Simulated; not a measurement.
For cubic perovskite KTaO₃, PBEsol+SOC (PAW) gives:

lattice constant a: 3.984 Å
bulk modulus B0: 203 GPa
band gap at the measured cell: 1.99 eV

What does Hartree–Fock (PAW) give for the same quantities?


- lattice constant a: 3.992 Å (increases by 0.2 %)
- bulk modulus: 233 GPa (goes up by 15 %)
- band gap at the measured cell: 11.95 eV (rises by 9.96 eV)

For comparison: bulk modulus 220 GPa (measured, temperature not stated, not corrected to a static lattice; as tabulated in Tinte et al. (1998), arXiv:cond-mat/9809379); band gap 3.64 eV (measured, temperature not stated, not corrected to a static lattice, indirect; as tabulated in Himmetoglu and Janotti (2016), arXiv:1601.06205).

Changes are worked out from the printed values.

Unless a cell is named, each level is at its own relaxed cell (PBEsol+SOC 12.65, Hartree–Fock 12.72 Å³/atom).

Levels without +SOC leave out spin–orbit coupling, which shifts energies and cells of such heavy elements.

Levels without +SOC have no spin–orbit coupling; where heavier elements are present it shifts gaps, mostly down, and can invert bands. Density-functional gaps are differences of (generalised) Kohn–Sham levels.

Caveats: the relaxation could not lower the start's symmetry, so the cell can be a saddle point above a distorted one (PBEsol+SOC, Hartree–Fock). The program's density-functional and Hartree–Fock values are scalar-relativistic unless marked +SOC, with PAW data made under PBE.
